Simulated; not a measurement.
**BH₄+ (triplet): PBE, BLYP, r2SCAN, B97M-V, PBE0, B3LYP over vertical spin and charge gaps, def2-QZVPP**

How well do these functionals follow the top wave-function level for BH₄+ (triplet) over vertical spin and charge gaps?

Program: an electronic-structure code, Gaussian basis. Level of theory: def2-QZVPP, all electrons in the functionals. These are calculated values, not measurements.

The runs, in order: PBE, BLYP, r2SCAN, B97M-V, PBE0, B3LYP, at charge 1, triplet; charge 0, doublet; charge 0, quartet; charge 1, singlet; charge 1, quintet.

2 further runs of the same task are left out: 2 set aside as unsound or not needed.

## (1) What is computed

The geometry is a PBE0/def2-TZVP stationary point (not a proven minimum).

5 atoms, charge 1, spin multiplicity 3.

Atoms are counted from 1 here; the program's logs count them from 0.

Bond lengths: B1–H2 1.256 Å, B1–H3 1.256 Å, B1–H4 1.256 Å, B1–H5 1.256 Å. Angles: H2–B1–H3 65.3°, H2–B1–H4 135.2°, H2–B1–H5 135.2°, H3–B1–H4 135.2°, H3–B1–H5 135.2°, H4–B1–H5 65.3°.

No dispersion term is added; B97M-V holds VV10 nonlocal correlation. B3LYP takes the VWN-RPA correlation.

The geometry shown and the zero of energy belong to the point charge 1, triplet. The yardstick, UCCSD(T), and other wave-function levels (R restricted, U unrestricted, valence and pair active spaces) come from earlier runs.

## (2) PBE, charge 1, triplet

File in.yaml:

```yaml
crystal:
  periodic: [false, false, false]
  atoms:
    - {symbol: B, position_ang: [0.000000, 0.000000, 0.000000]}
    - {symbol: H, position_ang: [0.472475, 0.486295, 1.057304]}
    - {symbol: H, position_ang: [-0.485791, -0.470884, 1.058245]}
    - {symbol: H, position_ang: [-0.471913, 0.471402, -1.064277]}
    - {symbol: H, position_ang: [0.485229, -0.486813, -1.051272]}
basis:
  gaussian: {orbitals: "def2-QZVPP.json"}
total_charge: 1
magnetization: {spin_polarized: true, initial_magnetization: 2}
hamiltonian: {xc: {name: PBE}}
output: {orbitals: {seedname: orbitals}}
```

Launch:

```
$ dft run in.yaml --threads 1 --pin off --events-out ev --progress --plain --max-ram 2393MiB
```

What it wrote:

```text
Functional definition: PBE
  name "PBE"
  cite "Perdew, Burke & Ernzerhof, Phys. Rev. Lett. 77, 3865 (1996) doi:10.1103/PhysRevLett.77.3865"
  parent pbe
  parameter kappa = 0.804
  parameter beta = 0.06672455060314922
  exchange = pbe_x(kappa = kappa, mu = beta*pi^2/3)
  correlation = pbe_c(beta = beta)
457 factors; their error is unknown
mean field evaluation 1: about -722.9133 eV, gradient 2.2e1 eV
mean field evaluation 2: about -723.7827 eV, gradient 1.8e1 eV
mean field evaluation 4: about -725.9306 eV, gradient 1.3e-1 eV
mean field evaluation 8: about -725.9297 eV, gradient 9.5e-3 eV
mean field -725.92968084 eV, -26.6774237182 hartree, gradient 4.5e-6 eV, S^2 2.003833; 0 other end points of the search recorded, 0 dependent functions left out
reference -725.92972105 eV, -26.6774251959 hartree; 5, 3 occupied and 172, 174 virtual orbitals, 457 factors
Total energy: -725.92972105 eV, -26.6774251959 hartree
```

It took 2.8 s on 1 thread of Arm Neoverse V1, shared host.

From the report: ⟨S²⟩ of the determinant 2.004 (pure triplet: 2.00).

## (3) PBE, charge 0, doublet

in.yaml, as its differences from that of step 2:

```diff
@@ -10,4 +10,3 @@
   gaussian: {orbitals: "def2-QZVPP.json"}
-total_charge: 1
-magnetization: {spin_polarized: true, initial_magnetization: 2}
+magnetization: {spin_polarized: true, initial_magnetization: 1}
 hamiltonian: {xc: {name: PBE}}
```

Launched as before.

What it wrote, cut to the lines that bear on the results:

```text
Functional definition: PBE
  name "PBE"
  cite "Perdew, Burke & Ernzerhof, Phys. Rev. Lett. 77, 3865 (1996) doi:10.1103/PhysRevLett.77.3865"
  parent pbe
[...]
457 factors; their error is unknown
[...]
mean field -735.62045477 eV, -27.0335530912 hartree, gradient 1.7e-5 eV, S^2 0.753766; 5 other end points of the search recorded, 0 dependent functions left out
reference -735.62050145 eV, -27.0335548069 hartree; 5, 4 occupied and 172, 173 virtual orbitals, 457 factors
Total energy: -735.62050145 eV, -27.0335548069 hartree
```

It took 7.5 s on 1 thread of Arm Neoverse V1, shared host.

From the report: ⟨S²⟩ of the determinant 0.754 (pure doublet: 0.75).

From charge 1, triplet: -935.0 kJ/mol.

## (4) PBE, charge 0, quartet

in.yaml, as its differences from that of step 3:

```diff
@@ -10,3 +10,3 @@
   gaussian: {orbitals: "def2-QZVPP.json"}
-magnetization: {spin_polarized: true, initial_magnetization: 1}
+magnetization: {spin_polarized: true, initial_magnetization: 3}
 hamiltonian: {xc: {name: PBE}}
```

Same command.

What it wrote, cut to the lines that bear on the results:

```text
Functional definition: PBE
  name "PBE"
  cite "Perdew, Burke & Ernzerhof, Phys. Rev. Lett. 77, 3865 (1996) doi:10.1103/PhysRevLett.77.3865"
  parent pbe
[...]
457 factors; their error is unknown
[...]
mean field -729.92319320 eV, -26.8241825906 hartree, gradient 1.1e-5 eV, S^2 3.753069; 5 other end points of the search recorded, 0 dependent functions left out
reference -729.92323742 eV, -26.8241842153 hartree; 6, 3 occupied and 171, 174 virtual orbitals, 457 factors
Total energy: -729.92323742 eV, -26.8241842153 hartree
```

Wall time 11 s (1 thread of Arm Neoverse V1, shared host); peak memory 0.27 GiB.

From the report: ⟨S²⟩ of the determinant 3.753 (pure quartet: 3.75).

From charge 1, triplet: -385.3 kJ/mol.

## (5) PBE, charge 1, singlet

in.yaml, as its differences from that of step 4:

```diff
@@ -10,3 +10,4 @@
   gaussian: {orbitals: "def2-QZVPP.json"}
-magnetization: {spin_polarized: true, initial_magnetization: 3}
+total_charge: 1
+magnetization: {spin_polarized: true, initial_magnetization: 0}
 hamiltonian: {xc: {name: PBE}}
```

Same command.

What it wrote, cut to the lines that bear on the results:

```text
Functional definition: PBE
  name "PBE"
  cite "Perdew, Burke & Ernzerhof, Phys. Rev. Lett. 77, 3865 (1996) doi:10.1103/PhysRevLett.77.3865"
  parent pbe
[...]
457 factors; their error is unknown
[...]
mean field -725.78169550 eV, -26.6719853571 hartree, gradient 1.1e-5 eV, S^2 1.006341; 6 other end points of the search recorded, 0 dependent functions left out
reference -725.78173376 eV, -26.6719867631 hartree; 4, 4 occupied and 173, 173 virtual orbitals, 457 factors
Total energy: -725.78173376 eV, -26.6719867631 hartree
```

It took 13 s on 1 thread of Arm Neoverse V1, shared host; peak memory 0.28 GiB.

From the report: ⟨S²⟩ of the determinant 1.006 (pure singlet: 0.00). The determinant is far from a pure spin state, so its energy mixes those of several spin states (harmless only where they are near-degenerate, as at dissociation).

From charge 1, triplet: +14.3 kJ/mol.

## (6) PBE, charge 1, quintet

in.yaml, as its differences from that of step 5:

```diff
@@ -11,3 +11,3 @@
 total_charge: 1
-magnetization: {spin_polarized: true, initial_magnetization: 0}
+magnetization: {spin_polarized: true, initial_magnetization: 4}
 hamiltonian: {xc: {name: PBE}}
```

Same command.

What it wrote, cut to the lines that bear on the results:

```text
Functional definition: PBE
  name "PBE"
  cite "Perdew, Burke & Ernzerhof, Phys. Rev. Lett. 77, 3865 (1996) doi:10.1103/PhysRevLett.77.3865"
  parent pbe
[...]
457 factors; their error is unknown
[...]
mean field -713.86443833 eV, -26.2340342339 hartree, gradient 9.5e-6 eV, S^2 6.001042; 7 other end points of the search recorded, 0 dependent functions left out
reference -713.86448641 eV, -26.2340360007 hartree; 6, 2 occupied and 171, 175 virtual orbitals, 457 factors
Total energy: -713.86448641 eV, -26.2340360007 hartree
```

It took 14 s on 1 thread of Arm Neoverse V1, shared host; peak memory 0.29 GiB.

From the report: ⟨S²⟩ of the determinant 6.001 (pure quintet: 6.00).

From charge 1, triplet: +1164.1 kJ/mol.

## (7) BLYP, charge 1, triplet

in.yaml, as its differences from that of step 6:

```diff
@@ -11,4 +11,3 @@
 total_charge: 1
-magnetization: {spin_polarized: true, initial_magnetization: 4}
-hamiltonian: {xc: {name: PBE}}
-output: {orbitals: {seedname: orbitals}}
+magnetization: {spin_polarized: true, initial_magnetization: 2}
+hamiltonian: {xc: {name: BLYP}}
```

Same command.

What it wrote, cut to the lines that bear on the results:

```text
Functional definition: BLYP
  name "BLYP"
  cite "Becke, Phys. Rev. A 38, 3098 (1988) doi:10.1103/PhysRevA.38.3098"
  cite "Lee, Yang & Parr, Phys. Rev. B 37, 785 (1988) doi:10.1103/PhysRevB.37.785"
[...]
457 factors; their error is unknown
[...]
mean field -726.75016854 eV, -26.7075760847 hartree, gradient 1.6e-5 eV, S^2 2.002961; 0 other end points of the search recorded, 0 dependent functions left out
reference -726.75042487 eV, -26.7075855048 hartree; 5, 3 occupied and 172, 174 virtual orbitals, 457 factors
Total energy: -726.75042487 eV, -26.7075855048 hartree
```

Run time: 3.2 s. Hardware: 1 thread of Arm Neoverse V1, shared host.

From the report: ⟨S²⟩ of the determinant 2.003 (pure triplet: 2.00).

## (8) BLYP, charge 0, doublet

in.yaml, as its differences from that of step 7:

```diff
@@ -10,4 +10,3 @@
   gaussian: {orbitals: "def2-QZVPP.json"}
-total_charge: 1
-magnetization: {spin_polarized: true, initial_magnetization: 2}
+magnetization: {spin_polarized: true, initial_magnetization: 1}
 hamiltonian: {xc: {name: BLYP}}
```

The command is unchanged.

What it wrote, cut to the lines that bear on the results:

```text
Functional definition: BLYP
  name "BLYP"
  cite "Becke, Phys. Rev. A 38, 3098 (1988) doi:10.1103/PhysRevA.38.3098"
  cite "Lee, Yang & Parr, Phys. Rev. B 37, 785 (1988) doi:10.1103/PhysRevB.37.785"
[...]
457 factors; their error is unknown
[...]
mean field -736.43111384 eV, -27.0633442627 hartree, gradient 1.3e-5 eV, S^2 0.753830; 5 other end points of the search recorded, 0 dependent functions left out
reference -736.43142514 eV, -27.0633557027 hartree; 5, 4 occupied and 172, 173 virtual orbitals, 457 factors
Total energy: -736.43142514 eV, -27.0633557027 hartree
```

Run time: 8 s. Hardware: 1 thread of Arm Neoverse V1, shared host.

From the report: ⟨S²⟩ of the determinant 0.754 (pure doublet: 0.75).

From charge 1, triplet: -934.1 kJ/mol.

## (9) BLYP, charge 0, quartet

in.yaml, as its differences from that of step 8:

```diff
@@ -10,3 +10,3 @@
   gaussian: {orbitals: "def2-QZVPP.json"}
-magnetization: {spin_polarized: true, initial_magnetization: 1}
+magnetization: {spin_polarized: true, initial_magnetization: 3}
 hamiltonian: {xc: {name: BLYP}}
```

Same command.

What it wrote, cut to the lines that bear on the results:

```text
Functional definition: BLYP
  name "BLYP"
  cite "Becke, Phys. Rev. A 38, 3098 (1988) doi:10.1103/PhysRevA.38.3098"
  cite "Lee, Yang & Parr, Phys. Rev. B 37, 785 (1988) doi:10.1103/PhysRevB.37.785"
[...]
457 factors; their error is unknown
[...]
mean field -730.57662758 eV, -26.8481958611 hartree, gradient 2.3e-6 eV, S^2 3.752509; 5 other end points of the search recorded, 0 dependent functions left out
reference -730.57692517 eV, -26.8482067974 hartree; 6, 3 occupied and 171, 174 virtual orbitals, 457 factors
Total energy: -730.57692517 eV, -26.8482067974 hartree
```

Wall time 11 s (1 thread of Arm Neoverse V1, shared host); peak memory 0.27 GiB.

From the report: ⟨S²⟩ of the determinant 3.753 (pure quartet: 3.75).

From charge 1, triplet: -369.2 kJ/mol.

## (10) BLYP, charge 1, singlet

in.yaml, as its differences from that of step 9:

```diff
@@ -10,3 +10,4 @@
   gaussian: {orbitals: "def2-QZVPP.json"}
-magnetization: {spin_polarized: true, initial_magnetization: 3}
+total_charge: 1
+magnetization: {spin_polarized: true, initial_magnetization: 0}
 hamiltonian: {xc: {name: BLYP}}
```

Launched as before.

What it wrote, cut to the lines that bear on the results:

```text
Functional definition: BLYP
  name "BLYP"
  cite "Becke, Phys. Rev. A 38, 3098 (1988) doi:10.1103/PhysRevA.38.3098"
  cite "Lee, Yang & Parr, Phys. Rev. B 37, 785 (1988) doi:10.1103/PhysRevB.37.785"
[...]
457 factors; their error is unknown
[...]
mean field -726.66157798 eV, -26.7043204419 hartree, gradient 4.9e-5 eV, S^2 1.005803; 6 other end points of the search recorded, 0 dependent functions left out
reference -726.66183373 eV, -26.7043298405 hartree; 4, 4 occupied and 173, 173 virtual orbitals, 457 factors
Total energy: -726.66183373 eV, -26.7043298405 hartree
```

Run time: 13 s. Hardware: 1 thread of Arm Neoverse V1, shared host; peak memory 0.27 GiB.

From the report: ⟨S²⟩ of the determinant 1.006 (pure singlet: 0.00). The determinant is far from a pure spin state, so its energy mixes those of several spin states (harmless only where they are near-degenerate, as at dissociation).

From charge 1, triplet: +8.5 kJ/mol.

## (11) BLYP, charge 1, quintet

in.yaml, as its differences from that of step 10:

```diff
@@ -11,3 +11,3 @@
 total_charge: 1
-magnetization: {spin_polarized: true, initial_magnetization: 0}
+magnetization: {spin_polarized: true, initial_magnetization: 4}
 hamiltonian: {xc: {name: BLYP}}
```

The command is unchanged.

What it wrote, cut to the lines that bear on the results:

```text
Functional definition: BLYP
  name "BLYP"
  cite "Becke, Phys. Rev. A 38, 3098 (1988) doi:10.1103/PhysRevA.38.3098"
  cite "Lee, Yang & Parr, Phys. Rev. B 37, 785 (1988) doi:10.1103/PhysRevB.37.785"
[...]
457 factors; their error is unknown
[...]
mean field -714.49237136 eV, -26.2571103472 hartree, gradient 1.7e-5 eV, S^2 6.001578; 5 other end points of the search recorded, 0 dependent functions left out
reference -714.49268028 eV, -26.2571216998 hartree; 6, 2 occupied and 171, 175 virtual orbitals, 457 factors
Total energy: -714.49268028 eV, -26.2571216998 hartree
```

Run time: 15 s. Hardware: 1 thread of Arm Neoverse V1, shared host; peak memory 0.29 GiB.

From the report: ⟨S²⟩ of the determinant 6.002 (pure quintet: 6.00).

From charge 1, triplet: +1182.7 kJ/mol.

## (12) r2SCAN, charge 1, triplet

in.yaml, as its differences from that of step 11:

```diff
@@ -11,3 +11,3 @@
 total_charge: 1
-magnetization: {spin_polarized: true, initial_magnetization: 4}
-hamiltonian: {xc: {name: BLYP}}
+magnetization: {spin_polarized: true, initial_magnetization: 2}
+hamiltonian: {xc: {name: r2SCAN}}
```

Launched as before.

What it wrote, cut to the lines that bear on the results:

```text
Functional definition: r2SCAN
  name "r2SCAN"
  cite "Furness, Kaplan, Ning, Perdew & Sun, J. Phys. Chem. Lett. 11, 8208 (2020) doi:10.1021/acs.jpclett.0c02405"
  cite "Furness, Kaplan, Ning, Perdew & Sun, J. Phys. Chem. Lett. 11, 9248 (2020) doi:10.1021/acs.jpclett.0c03077"
  parent r2scan
[...]
457 factors; their error is unknown
[...]
mean field -726.78871740 eV, -26.7089927292 hartree, gradient 6.6e-5 eV, S^2 2.007912; 0 other end points of the search recorded, 0 dependent functions left out
reference -726.78872970 eV, -26.7089931813 hartree; 5, 3 occupied and 172, 174 virtual orbitals, 457 factors
Total energy: -726.78872970 eV, -26.7089931813 hartree
```

Run time: 4.2 s. Hardware: 1 thread of Arm Neoverse V1, shared host.

From the report: ⟨S²⟩ of the determinant 2.008 (pure triplet: 2.00).

## (13) r2SCAN, charge 0, doublet

in.yaml, as its differences from that of step 12:

```diff
@@ -10,4 +10,3 @@
   gaussian: {orbitals: "def2-QZVPP.json"}
-total_charge: 1
-magnetization: {spin_polarized: true, initial_magnetization: 2}
+magnetization: {spin_polarized: true, initial_magnetization: 1}
 hamiltonian: {xc: {name: r2SCAN}}
```

Same command.

What it wrote, cut to the lines that bear on the results:

```text
Functional definition: r2SCAN
  name "r2SCAN"
  cite "Furness, Kaplan, Ning, Perdew & Sun, J. Phys. Chem. Lett. 11, 8208 (2020) doi:10.1021/acs.jpclett.0c02405"
  cite "Furness, Kaplan, Ning, Perdew & Sun, J. Phys. Chem. Lett. 11, 9248 (2020) doi:10.1021/acs.jpclett.0c03077"
  parent r2scan
[...]
457 factors; their error is unknown
[...]
mean field -736.40815201 eV, -27.0625004309 hartree, gradient 1.5e-5 eV, S^2 0.759733; 5 other end points of the search recorded, 0 dependent functions left out
reference -736.40817039 eV, -27.0625011065 hartree; 5, 4 occupied and 172, 173 virtual orbitals, 457 factors
Total energy: -736.40817039 eV, -27.0625011065 hartree
```

Wall time 14 s (1 thread of Arm Neoverse V1, shared host); peak memory 0.25 GiB.

From the report: ⟨S²⟩ of the determinant 0.760 (pure doublet: 0.75).

From charge 1, triplet: -928.1 kJ/mol.

(Continued in part 2 of 3.)
